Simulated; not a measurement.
# Al2H2 (singlet): from Hartree-Fock to the top rungs at distance Al1–Al2 = 2.635 Å, 6-31G, part 2 of 2

Gaussian basis; 6-31G, core rule «outside noble gas», up to 10 orbitals frozen.

### Step 12. CASSCF and NEVPT2, 2 electrons in 2 orbitals

in.yaml reads:

```yaml
crystal:
  periodic: [false, false, false]
  atoms:
    - {symbol: Al, position_ang: [0.000000, -0.153504, 1.308389]}
    - {symbol: Al, position_ang: [0.000000, 0.153504, -1.308389]}
    - {symbol: H, position_ang: [0.000000, 1.143898, 2.282516]}
    - {symbol: H, position_ang: [0.000000, -1.143898, -2.282516]}
basis:
  gaussian: {orbitals: 6-31G}
correlation: {method: sc_nevpt2, electrons: outside_noble_gas, active_space: {window: {electrons: 2, orbitals: 2}}}
```

Launch:

```bash
$ dft run in.yaml --threads 1 --pin off --events-out ev --progress --plain --max-ram 4096MiB --backend cpu
```

Log:

```text
Functional definition: HF
  name "HF"
  cite "Fock, Z. Phys. 61, 126 (1930) doi:10.1007/BF01340294"
  parent pbe
  exchange = exact_x
  correlation = 0
340 factors; integrals over basis functions are off by at most 1.5e-4 eV
mean field evaluation 1: about -13193.2273 eV, gradient 7.3e0 eV
mean field evaluation 2: about -13193.2296 eV, gradient 7.3e0 eV
mean field evaluation 4: about -13193.6970 eV, gradient 5.3e-1 eV
mean field evaluation 8: about -13193.7010 eV, gradient 4.7e-4 eV
mean field -13193.70104893 eV, -484.8595705364 hartree, gradient 2.1e-6 eV, S^2 0.000000; 0 other end points of the search recorded, 0 dependent functions left out; unrestricted orbitals would lower it
reference -13193.70104893 eV, -484.8595705364 hartree; 14, 14 occupied and 16, 16 virtual orbitals, 340 factors
state -13194.38886926 eV, -484.8848474672 hartree
state -13194.38886926 eV, -484.8848474672 hartree; corrected -13195.80254426 eV, -484.9367990654 hartree
Total energy: -13195.80254426 eV, -484.9367990654 hartree
```

Run time: 0.46 s. Hardware: 1 thread of AMD EPYC 7R13, shared host.

From the report: 2 determinants; active occupations 1.79, 0.21.

### Step 13. CASSCF and MRCISD+Q, 8 electrons in 10 orbitals

in.yaml, as its differences from that of step 12:

```diff
@@ -9,2 +9,2 @@
   gaussian: {orbitals: 6-31G}
-correlation: {method: sc_nevpt2, electrons: outside_noble_gas, active_space: {window: {electrons: 2, orbitals: 2}}}
+correlation: {method: fic_mrcisd_q, electrons: outside_noble_gas, active_space: {window: {electrons: 8, orbitals: 10}, shells: [{species: Al, l: s, shell: 3}, {species: Al, l: p, shell: 3}, {species: H, l: s, shell: 1}]}}
```

Launch:

```bash
$ dft run in.yaml --threads 2 --pin off --events-out ev --progress --plain --max-ram 24576MiB --backend cuda --devices 0, --max-vram 18GiB
```

Log (excerpt; [...] marks lines left out):

```text
Functional definition: HF
  name "HF"
  cite "Fock, Z. Phys. 61, 126 (1930) doi:10.1007/BF01340294"
  parent pbe
[...]
611 factors; integrals over basis functions are off by at most 1.9e-7 eV
[...]
mean field -13193.70112033 eV, -484.8595731604 hartree, gradient 2.1e-6 eV, S^2 0.000000; 0 other end points of the search recorded, 0 dependent functions left out; unrestricted orbitals would lower it
reference -13193.70112033 eV, -484.8595731604 hartree; 14, 14 occupied and 16, 16 virtual orbitals, 611 factors
state -13195.96030063 eV, -484.9425965049 hartree
contracted CI cycle   1: correlation 0.00000000 eV, 0.0000000000 hartree, residual 4.14e0 eV
contracted CI cycle   2: correlation -0.49513319 eV, -0.0181958093 hartree, residual 1.16e0 eV
contracted CI cycle   3: correlation -0.52565889 eV, -0.0193176079 hartree, residual 3.31e-1 eV
contracted CI cycle   4: correlation -0.52783523 eV, -0.0193975868 hartree, residual 8.67e-2 eV
contracted CI cycle   5: correlation -0.52801184 eV, -0.0194040771 hartree, residual 2.20e-2 eV
contracted CI cycle   6: correlation -0.52802317 eV, -0.0194044936 hartree, residual 6.65e-3 eV
contracted CI cycle   7: correlation -0.52802411 eV, -0.0194045282 hartree, residual 1.84e-3 eV
contracted CI cycle   8: correlation -0.52802418 eV, -0.0194045308 hartree, residual 5.04e-4 eV
state -13195.96030063 eV, -484.9425965049 hartree; corrected -13196.49869798 eV, -484.9623822427 hartree
Total energy: -13196.49869798 eV, -484.9623822427 hartree
Checks for a lower state left out: starts, orbital_swaps
```

Run time: 9.5 s. Hardware: 1 × H100 (card shared with other runs) with 2 threads of AMD EPYC 7R13, shared host; peak host memory 0.84 GiB.

From the report: 11,124 determinants; active occupations 1.97, 1.97, 1.95, 1.81, 0.17, 0.04, 0.04, 0.02, 0.02, 0.02.

### Step 14. CASSCF and NEVPT2, 8 electrons in 10 orbitals

in.yaml reads:

```yaml
crystal:
  periodic: [false, false, false]
  atoms:
    - {symbol: Al, position_ang: [0.000000, -0.153504, 1.308389]}
    - {symbol: Al, position_ang: [0.000000, 0.153504, -1.308389]}
    - {symbol: H, position_ang: [0.000000, 1.143898, 2.282516]}
    - {symbol: H, position_ang: [0.000000, -1.143898, -2.282516]}
basis:
  gaussian: {orbitals: 6-31G}
correlation: {method: sc_nevpt2, electrons: outside_noble_gas, active_space: {window: {electrons: 8, orbitals: 10}, shells: [{species: Al, l: s, shell: 3}, {species: Al, l: p, shell: 3}, {species: H, l: s, shell: 1}]}}
```

The command is unchanged.

Log:

```text
Functional definition: HF
  name "HF"
  cite "Fock, Z. Phys. 61, 126 (1930) doi:10.1007/BF01340294"
  parent pbe
  exchange = exact_x
  correlation = 0
611 factors; integrals over basis functions are off by at most 1.9e-7 eV
mean field evaluation 1: about -13193.2270 eV, gradient 7.3e0 eV
mean field evaluation 2: about -13193.2295 eV, gradient 7.3e0 eV
mean field evaluation 4: about -13193.6970 eV, gradient 5.3e-1 eV
mean field evaluation 8: about -13193.7011 eV, gradient 5.0e-4 eV
mean field -13193.70112033 eV, -484.8595731604 hartree, gradient 2.1e-6 eV, S^2 0.000000; 0 other end points of the search recorded, 0 dependent functions left out; unrestricted orbitals would lower it
reference -13193.70112033 eV, -484.8595731604 hartree; 14, 14 occupied and 16, 16 virtual orbitals, 611 factors
state -13195.96030063 eV, -484.9425965049 hartree
state -13195.96030063 eV, -484.9425965049 hartree; corrected -13196.33308412 eV, -484.9562960457 hartree
Total energy: -13196.33308412 eV, -484.9562960457 hartree
Checks for a lower state left out: starts, orbital_swaps
```

Wall time 5.5 s (1 × H100 (card shared with other runs) with 2 threads of AMD EPYC 7R13, shared host); peak host memory 0.76 GiB.

From the report: 11,124 determinants; active occupations 1.97, 1.97, 1.95, 1.81, 0.17, 0.04, 0.04, 0.02, 0.02, 0.02.

### Step 15. Full CI

in.yaml, as its differences from that of step 14:

```diff
@@ -9,2 +9,2 @@
   gaussian: {orbitals: 6-31G}
-correlation: {method: sc_nevpt2, electrons: outside_noble_gas, active_space: {window: {electrons: 8, orbitals: 10}, shells: [{species: Al, l: s, shell: 3}, {species: Al, l: p, shell: 3}, {species: H, l: s, shell: 1}]}}
+correlation: {method: fci, electrons: outside_noble_gas}
```

The command is unchanged.

Log:

```text
Functional definition: HF
  name "HF"
  cite "Fock, Z. Phys. 61, 126 (1930) doi:10.1007/BF01340294"
  parent pbe
  exchange = exact_x
  correlation = 0
611 factors; integrals over basis functions are off by at most 1.9e-7 eV
mean field evaluation 1: about -13193.2270 eV, gradient 7.3e0 eV
mean field evaluation 2: about -13193.2295 eV, gradient 7.3e0 eV
mean field evaluation 4: about -13193.6970 eV, gradient 5.3e-1 eV
mean field evaluation 8: about -13193.7011 eV, gradient 5.0e-4 eV
mean field -13193.70112033 eV, -484.8595731604 hartree, gradient 2.1e-6 eV, S^2 0.000000; 0 other end points of the search recorded, 0 dependent functions left out; unrestricted orbitals would lower it
mean field evaluation 16: about -13193.9924 eV, gradient 2.3e-1 eV
10 core orbitals not correlated: weight in the atoms' cores, before any rotation towards them, 1.000 or more for the frozen orbitals, at most 0.000 for the correlated occupied ones
reference -13193.70112033 eV, -484.8595731604 hartree; 4, 4 occupied and 16, 16 virtual orbitals, 611 factors
state -13196.50858380 eV, -484.9627455398 hartree
Total energy: -13196.50858380 eV, -484.9627455398 hartree
```

Run time: 6.5 s. Hardware: 1 × H100 (card shared with other runs) with 2 threads of AMD EPYC 7R13, shared host; peak host memory 0.75 GiB.

From the report: 5,883,561 determinants, symmetry Ag.

### Step 16. How many determinants matter

Natural occupations of the FCI state about the gap (report; correlated orbitals 1 to 10): 1.963, 1.962, 1.942, 1.792, 0.168, 0.040, 0.040, 0.025, 0.022, 0.020. The count of effectively unpaired electrons, Σ n²(2 − n)², is 0.28; a single determinant of this spin has 0.

### Step 17. All levels against the top one

The yardstick is full CI for this spin, exact in this basis with these frozen cores. Rows without a time are mean-field rows or come out of runs for another level: lower rungs of the coupled-cluster runs, CASSCF and MRCISD of the multireference runs, or the Hartree-Fock search. The times of RCCSD(T), UCCSD(T) include forces.

Differences are taken before rounding.

```
          method  energy from the lowest RHF (meV)  from FCI (meV)         time
             RHF                               0.0         +2807.5             
             UHF                            -300.8         +2506.7             
            RMP2                           -1839.0          +968.5             
            UMP2                           -1735.3         +1072.2             
            CISD                           -2502.3          +305.3       0.39 s
           RCCSD                           -2701.9          +105.6             
           UCCSD                           -2666.9          +140.6             
        RCCSD(T)                           -2771.5           +36.1       0.48 s
        UCCSD(T)                           -2750.4           +57.2        1.9 s
         BCCD(T)                           -2768.9           +38.6       0.42 s
          RCCSDT                           -2799.2            +8.3             
          UCCSDT                           -2797.3           +10.3             
       RCCSDT(Q)                           -2805.7            +1.8       0.88 s
       UCCSDT(Q)                           -2805.6            +1.9        3.8 s
         RCCSDTQ                           -2807.3            +0.3        4.7 s
         UCCSDTQ                           -2807.1            +0.4   18 s (GPU)
     CASSCF pair                            -687.8         +2119.7             
     NEVPT2 pair                           -2101.5          +706.0       0.46 s
     MRCISD pair                           -2639.1          +168.4             
   MRCISD+Q pair                           -2792.8           +14.8       0.63 s
  CASSCF valence                           -2259.3          +548.3             
  NEVPT2 valence                           -2632.0          +175.5  5.5 s (GPU)
  MRCISD valence                           -2787.3           +20.3             
MRCISD+Q valence                           -2797.6            +9.9  9.5 s (GPU)
             FCI                           -2807.5               0  6.5 s (GPU)
```

Some runs used a GPU and others CPU threads alone; cost is compared among the CPU runs only.

Among the levels timed on like hardware, those that no quicker one beats, quickest first: CISD (0.39 s, +305.3 meV); BCCD(T) (0.42 s, +38.6 meV); RCCSD(T) (0.48 s, +36.1 meV); MRCISD+Q pair (0.63 s, +14.8 meV); RCCSDT(Q) (0.88 s, +1.8 meV); RCCSDTQ (4.7 s, +0.3 meV).

### Step 18. Outcome

This closing draws on all 2 parts.

| quantity | value |
| --- | --- |
| FCI from the RHF energy | -2.8075 eV |
| RMP2 from FCI | +968.5 meV |
| UMP2 from FCI | +1072.2 meV |
| RCCSD from FCI | +105.6 meV |
| RCCSD(T) from FCI | +36.1 meV |
| UCCSD(T) from FCI | +57.2 meV |
| RCCSDT(Q) from FCI | +1.8 meV |
| UCCSDT(Q) from FCI | +1.9 meV |
| NEVPT2 pair from FCI | +706.0 meV |
| MRCISD+Q pair from FCI | +14.8 meV |
| NEVPT2 valence from FCI | +175.5 meV |
| levels within 1 kcal/mol (43 meV) | RCCSD(T), BCCD(T), RCCSDT, UCCSDT, RCCSDT(Q), UCCSDT(Q), RCCSDTQ, UCCSDTQ, MRCISD+Q pair, MRCISD valence, MRCISD+Q valence |
| T1 diagnostic | 0.030 |
| effectively unpaired electrons | 0.28 |

What this shows: RCCSD(T) lands +36.1 meV from the yardstick (1.3 % of the correlation energy). CCSD(T) misses by +36.1 meV on the restricted determinant and by +57.2 meV on the unrestricted one; the two need not hold the same state or core. The occupations show static correlation (0.28 effectively unpaired electrons where one determinant has 0). Of the multireference levels listed MRCISD+Q valence comes nearest in total energy (+9.9 meV), which doesn't show that its space is the better one. These misses are within one basis, not against nature.

For cost: RCCSDTQ gets within 0.3 meV in 4.7 s; the quickest level in the cost chart, CISD, takes 0.39 s and misses by 305.3 meV.
